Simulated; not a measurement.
**Question.** Hf$_{3}$N$_{4}$ in space group I-43d (No. 220; Hf on 12a, N on 16c) is relaxed with the unnamed program at the PBE level (PAW). What lattice parameters of the conventional cell result?

**Answer.** a = 6.734 Å.

**Question.** Give the free coordinates with the occupied sites.

**Answer.** In one choice of origin and axes:

```csv
atom,site,symmetry,x,y,z
Hf,12a,-4..,0.0000,0.2500,0.3750
N,16c,.3.,0.0665,0.0665,0.0665
```

**Question.** Is it a metal or does it have a gap at this level?

**Answer.** A gap of 1.04 eV, direct.

Measured, for comparison: gap (eV) 1.80 [N 1s X-ray absorption and emission; temperature not stated; as given in Mikhail Yablonskikh, Dmytro Dzivenko, Judith Bourguille et al., physica status solidi (a) (2013), doi:10.1002/pssa.201330338] against 1.04 (0.93 with spin–orbit coupling); HSE06 1.97. The calculation is for a static lattice.

Symmetry was held in the PBE relaxation. The run is not spin-polarised. Scalar-relativistic: spin–orbit coupling is off unless named, which matters more the heavier the elements.

Potentials: the later of the program's two PAW sets.
